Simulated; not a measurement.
In DFT-PBE with PAW potentials, SnTe in the rock salt structure (Fm-3m) relaxes to a = 6.409 Å. Sn has 6 nearest neighbours from 3.20 Å (octahedral); Te has 6 nearest neighbours from 3.20 Å (octahedral). Its formation energy from the elements is -0.29 eV/atom, with no fitted shifts.

The Kohn–Sham gap is 0.05 eV (direct). The valence maximum lies at L and the conduction minimum at L (4 equivalent valleys).

The bulk modulus is 40.2 GPa.

Measured, for comparison: gap (eV) 0.30 [bulk gap, ARPES or transport; 0 K or low temperature; 4 K; as given in Yoichi Ando, Journal of the Physical Society of Japan (2013), arXiv:1304.5693] against 0.05 (no spin–orbit coupling); a (Å) 6.316 [room temperature; as given in Ayanesh Maiti, Ankita Singh, Kartik K. Iyer et al., Applied Physics Letters (2022), arXiv:2109.01420] against 6.409; B₀ (GPa) 37.8 [temperature not stated; as given in Cormac Toher, Corey Oses, Jose J. Plata et al., Physical Review Materials (2017), arXiv:1611.05714] against 40.2. The calculation is for a static lattice.

Symmetry was held in the PBE relaxation. The references are the lowest solids computed at this level, not always the standard phases. Scalar-relativistic: spin–orbit coupling is off unless named, which matters more the heavier the elements.

Potentials: the later of the program's two PAW sets.
